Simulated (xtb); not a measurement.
xtb input (GFN1-xTB):

```bash
xtb mol.xyz --gfn 1 --sp --chrg 0 --uhf 1
```
mol.xyz:
```
13

C      0.63874074     1.89342072     0.00195313
C      0.70759502     0.41078658    -0.00085840
C     -0.67868192    -0.27216770     0.00012135
C     -0.57821489    -1.79458016    -0.00101925
H     -1.56665414    -2.25771799     0.00015324
H      0.51105224     2.44129269     0.92609949
H      0.56597606     2.44963775    -0.92296600
H     -0.04027726    -2.15383375     0.87959394
H     -0.04295922    -2.15268690    -0.88372300
H      1.25830305     0.06017311    -0.88002076
H      1.25857447     0.05724931     0.87754096
H     -1.24137110     0.06620165    -0.87423145
H     -1.23927780     0.06492752     0.87637274
```

Output:

```
-----------------------------------------------------------
     |                   =====================                   |
     |                           x T B                           |
     |                   =====================                   |
     |                         S. Grimme                         |
     |          Mulliken Center for Theoretical Chemistry        |
     |                    University of Bonn                     |
      -----------------------------------------------------------

   xtb is free software: you can redistribute it and/or modify it under
   the terms of the GNU Lesser General Public License as published by
   the Free Software Foundation, either version 3 of the License, or
   (at your option) any later version.

   xtb is distributed in the hope that it will be useful,
   but WITHOUT ANY WARRANTY; without even the implied warranty of
   MERCHANTABILITY or FITNESS FOR A PARTICULAR PURPOSE.  See the
   GNU Lesser General Public License for more details.

   Cite this work as:
   * C. Bannwarth, E. Caldeweyher, S. Ehlert, A. Hansen, P. Pracht,
     J. Seibert, S. Spicher, S. Grimme, WIREs Comput. Mol. Sci., 2020, 11,
     e01493. DOI: 10.1002/wcms.1493

   for GFN2-xTB:
   * C. Bannwarth, S. Ehlert and S. Grimme., J. Chem. Theory Comput., 2019,
     15, 1652-1671. DOI: 10.1021/acs.jctc.8b01176
   for GFN1-xTB:
   * S. Grimme, C. Bannwarth, P. Shushkov, J. Chem. Theory Comput., 2017,
     13, 1989-2009. DOI: 10.1021/acs.jctc.7b00118
   for GFN0-xTB:
   * P. Pracht, E. Caldeweyher, S. Ehlert, S. Grimme, ChemRxiv, 2019, preprint.
     DOI: 10.26434/chemrxiv.8326202.v1
   for GFN-FF:
   * S. Spicher and S. Grimme, Angew. Chem. Int. Ed., 2020, 59, 15665-15673.
     DOI: 10.1002/anie.202004239

   for ALPB and GBSA implicit solvation:
   * S. Ehlert, M. Stahn, S. Spicher, S. Grimme, J. Chem. Theory Comput.,
     2021, 17, 4250-4261. DOI: 10.1021/acs.jctc.1c00471

   for ddCOSMO and CPCM-X implicit solvation:
   * M. Stahn, S. Ehlert, S. Grimme, J. Phys. Chem. A,
     2023, XX, XXXX-XXXX. DOI: 10.1021/acs.jpca.3c04382

   for DFT-D4:
   * E. Caldeweyher, C. Bannwarth and S. Grimme, J. Chem. Phys., 2017,
     147, 034112. DOI: 10.1063/1.4993215
   * E. Caldeweyher, S. Ehlert, A. Hansen, H. Neugebauer, S. Spicher,
     C. Bannwarth and S. Grimme, J. Chem. Phys., 2019, 150, 154122.
     DOI: 10.1063/1.5090222
   * E. Caldeweyher, J.-M. Mewes, S. Ehlert and S. Grimme, Phys. Chem. Chem. Phys.
     2020, 22, 8499-8512. DOI: 10.1039/D0CP00502A

   for sTDA-xTB:
   * S. Grimme and C. Bannwarth, J. Chem. Phys., 2016, 145, 054103.
     DOI: 10.1063/1.4959605

   in the mass-spec context:
   * V. Asgeirsson, C. Bauer and S. Grimme, Chem. Sci., 2017, 8, 4879.
[...]

         :::::::::::::::::::::::::::::::::::::::::::::::::::::
         ::                     SUMMARY                     ::
         :::::::::::::::::::::::::::::::::::::::::::::::::::::
         :: total energy             -13.234300349288 Eh    ::
         :: gradient norm              0.013357283601 Eh/a0 ::
         :: HOMO-LUMO gap              5.857107598468 eV    ::
         ::.................................................::
         :: SCC energy               -13.419883860461 Eh    ::
         :: -> electrostatic           0.000486586731 Eh    ::
         :: repulsion energy           0.189193208536 Eh    ::
         :: dispersion energy         -0.003609697364 Eh    ::
         :: halogen bond corr.         0.000000000000 Eh    ::
         :: add. restraining           0.000000000000 Eh    ::
         :: total charge               0.000000000000 e     ::
         :::::::::::::::::::::::::::::::::::::::::::::::::::::

           -------------------------------------------------
          |                Property Printout                |
           -------------------------------------------------

    * Orbital Energies and Occupations

         #    Occupation            Energy/Eh            Energy/eV
      -------------------------------------------------------------
         1        2.0000           -0.6560827             -17.8529
         2        2.0000           -0.6359101             -17.3040
         3        2.0000           -0.6073538             -16.5269
         4        2.0000           -0.5950052             -16.1909
         5        2.0000           -0.5649210             -15.3723
         6        2.0000           -0.5358112             -14.5802
         7        2.0000           -0.5304456             -14.4342
         8        2.0000           -0.5209220             -14.1750
         9        2.0000           -0.4906978             -13.3526
        10        2.0000           -0.4852979             -13.2056
        11        2.0000           -0.4813304             -13.0977
        12        2.0000           -0.4678026             -12.7296
        13        1.0000           -0.3449737              -9.3872 (HOMO)
        14                         -0.1297289              -3.5301 (LUMO)
        15                         -0.1107404              -3.0134
        16                         -0.1006732              -2.7395
        17                         -0.0941995              -2.5633
        18                         -0.0933935              -2.5414
Note: The following floating-point exceptions are signalling: IEEE_DENORMAL
normal termination of xtb
        19                         -0.0603441              -1.6420
        20                         -0.0544241              -1.4810
        21                         -0.0445263              -1.2116
        22                         -0.0333302              -0.9070
        23                          0.0825533               2.2464
        24                          0.1034634               2.8154
       ...                                ...                  ...
        34                          0.4634797              12.6119
      -------------------------------------------------------------
                  HL-Gap            0.2152447 Eh            5.8571 eV
             Fermi-level           -0.3218697 Eh           -8.7585 eV

  Mulliken/CM5 charges         n(s)   n(p)   n(d)
     1C    -0.10514 -0.21157   1.069  3.036  0.000
     2C    -0.02740 -0.13543   1.025  3.003  0.000
     3C    -0.03136 -0.14344   1.032  3.000  0.000
     4C    -0.08479 -0.23566   1.008  3.077  0.000
     5H     0.03157  0.08255   0.968  0.000  0.000
     6H     0.02988  0.08174   0.970  0.000  0.000
     7H     0.03010  0.08194   0.970  0.000  0.000
     8H     0.02815  0.07959   0.972  0.000  0.000
     9H     0.02818  0.07962   0.972  0.000  0.000
    10H     0.02654  0.08162   0.973  0.000  0.000
    11H     0.02732  0.08236   0.973  0.000  0.000
    12H     0.02347  0.07834   0.977  0.000  0.000
    13H     0.02347  0.07834   0.977  0.000  0.000

Wiberg/Mayer (AO) data.
largest (>0.10) Wiberg bond orders for each atom

 ---------------------------------------------------------------------------
     #   Z sym  total        # sym  WBO       # sym  WBO       # sym  WBO
 ---------------------------------------------------------------------------
     1   6 C    3.195 --     2 C    1.097     7 H    0.988     6 H    0.988
     2   6 C    3.997 --     1 C    1.097    10 H    0.970    11 H    0.968
                             3 C    0.947
     3   6 C    3.992 --     4 C    1.018    12 H    0.981    13 H    0.981
                             2 C    0.947
     4   6 C    3.997 --     3 C    1.018     9 H    0.988     8 H    0.988
                             5 H    0.984
     5   1 H    1.005 --     4 C    0.984
     6   1 H    1.005 --     1 C    0.988
     7   1 H    1.005 --     1 C    0.988
     8   1 H    1.005 --     4 C    0.988
     9   1 H    1.005 --     4 C    0.988
    10   1 H    1.010 --     2 C    0.970
    11   1 H    1.010 --     2 C    0.968
    12   1 H    1.011 --     3 C    0.981
    13   1 H    1.011 --     3 C    0.981
 ---------------------------------------------------------------------------

Topologies differ in total number of bonds
Writing topology from bond orders to xtbtopo.mol

 dipole moment from electron density (au)
     X       Y       Z
  -0.0849  -0.2014   0.0003  total (Debye):    0.555

           -------------------------------------------------
          | TOTAL ENERGY              -13.234300349288 Eh   |
          | GRADIENT NORM               0.013357283601 Eh/α |
          | HOMO-LUMO GAP               5.857107598468 eV   |
           -------------------------------------------------

------------------------------------------------------------------------
------------------------------------------------------------------------
 total:
 SCF:
```
